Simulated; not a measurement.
Chalcopyrite ZnSnAs₂ was calculated with r²SCAN (plane waves, PAW).

Run with plane-wave cutoff 560 eV, 8×8×8 k mesh, Fermi–Dirac smearing 0.01 eV, scalar-relativistic PAW data made under PBE.

Response to compression and expansion (c/a stays at 2.008):

Shape and atoms are relaxed at each volume.

```json
[
 {"V (Å³/atom)": "24.273", "P (GPa)": "2.81", "direct gap at Γ (eV)": "0.531"},
 {"V (Å³/atom)": "24.779", "P (GPa)": "1.34", "direct gap at Γ (eV)": "0.431"},
 {"V (Å³/atom)": "25.284", "P (GPa)": "0.02", "direct gap at Γ (eV)": "0.332"},
 {"V (Å³/atom)": "25.790", "P (GPa)": "-1.16", "direct gap at Γ (eV)": "0.234"},
 {"V (Å³/atom)": "26.296", "P (GPa)": "-2.22", "direct gap at Γ (eV)": "0.140"}
]
```

A straight line through the gaps at Γ against ln V gives a volume deformation potential dE_g(Γ)/d ln V of -4.9 eV: the gap at Γ widens under compression.

Measured, for comparison: band gap 0.75 eV (temperature not stated, not corrected to a static lattice, direct or pseudo-direct at Γ, our sources range from 0.65 to 0.75; as tabulated in Ghosh et al. (2024), arXiv:2401.16805).

Note: the bulk modulus comes from volumes at which shape and atoms were relaxed.

Spin–orbit coupling is not included.

The program is a code for electronic structure.
